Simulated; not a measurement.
# H₂O+ (doublet): inputs that go wrong at scale of all distances = 0.868

2 inputs are run for H₂O+ (doublet) as typed; the log has to tell whether the result can be used and what must change.

The runs use an electronic-structure code, Gaussian basis; the settings change from run to run.

**1. The system**

The geometry derives from a PBE0/def2-TZVP stationary point (not a proven minimum). All distances are scaled together.

3 atoms, charge 1, spin multiplicity 2.

Atoms are counted from 1 here; the program's logs count them from 0.

Bond lengths: O1–H2 0.871 Å, O1–H3 0.871 Å. Angles: H2–O1–H3 109.8°.

**2. Input 1**

in.yaml reads:

```yaml
crystal:
  periodic: [false, false, false]
  atoms:
    - {symbol: O, position_ang: [0.000000, -0.056079, 0.000000]}
    - {symbol: H, position_ang: [0.000000, 0.445079, -0.712750]}
    - {symbol: H, position_ang: [0.000000, 0.445079, 0.712750]}
basis:
  gaussian: {orbitals: cc-pVDZ}
total_charge: 1
magnetization: {spin_polarized: true, initial_magnetization: 1}
hamiltonian: {xc: {name: PBE}, pseudopotentials: {relativity: scalar}}
correlation: {method: ccsdt, electrons: outside_noble_gas}
multiplicity: 3
```

Started as:

```bash
> dft run in.yaml --threads 1 --pin off --events-out ev --progress --plain --max-ram 2393MiB
```

Output:

```text
Error: YAML parse error: error: line 13 column 1: unknown field `multiplicity`, expected one of crystal, accuracy, basis, kpoints, hamiltonian, magnetization, projection, total_charge, correlation, batch, efield, external_charges, scf, relax, neb, saddle, md, ramp, phonons, dielectric, real_time, elastic, magnetic_configurations, gw, evaluate, workflow, output, checkpoint, execution
  --> <input>:13:1
   |
11 | hamiltonian: {xc: {name: PBE}, pseudopotentials: {relativity: sca…
12 | correlation: {method: ccsdt, electrons: outside_noble_gas}
13 | multiplicity: 3
   | ^ unknown field `multiplicity`, expected one of crystal, accuracy, basis, kpoints, hamiltonian, magnetization, projection, total_charge, correlation, batch, efield, external_charges, scf, relax, neb, saddle, md, ramp, phonons, dielectric, real_time, elastic, magnetic_configurations, gw, evaluate, workflow, output, checkpoint, execution
```

It took 0.03 s on 1 thread of AMD EPYC 7R13, shared host.

What is wrong: The run was refused. The input holds a key that the program doesn't read here. Cure: remove it or spell it as the reference does.

**3. Input 2**

in.yaml reads:

```yaml
crystal:
  periodic: [false, false, false]
  atoms:
    - {symbol: O, position_ang: [0.000000, -0.056079, 0.000000]}
    - {symbol: H, position_ang: [0.000000, 0.445079, -0.712750]}
    - {symbol: H, position_ang: [0.000000, 0.445079, 0.712750]}
basis:
  gaussian: {orbitals: STO-3G}
total_charge: 1
magnetization: {spin_polarized: false, initial_magnetization: 1}
correlation: {method: mp2, frozen_orbitals: {O: 0}}
```

The command is unchanged.

Output:

```text
Functional definition: HF
  name "HF"
  cite "Fock, Z. Phys. 61, 126 (1930) doi:10.1007/BF01340294"
  parent pbe
  exchange = exact_x
  correlation = 0
Error: "frozen_orbitals" has no count for H
```

Wall time 0.06 s (1 thread of AMD EPYC 7R13, shared host).

Diagnosis: The run was refused. The frozen-orbital counts are incomplete or too large. Cure: leave frozen_orbitals out, or give each element a count that its core has.

**4. How the runs ended**

| input | level | ended | cause | time |
| --- | --- | --- | --- | --- |
| 1 | CCSDT/cc-pVDZ | refused | the input holds a key that the program doesn't read here | 0.03 s |
| 2 | MP2 on ROHF/STO-3G | refused | the frozen-orbital counts are incomplete or too large | 0.06 s |

2 refused.
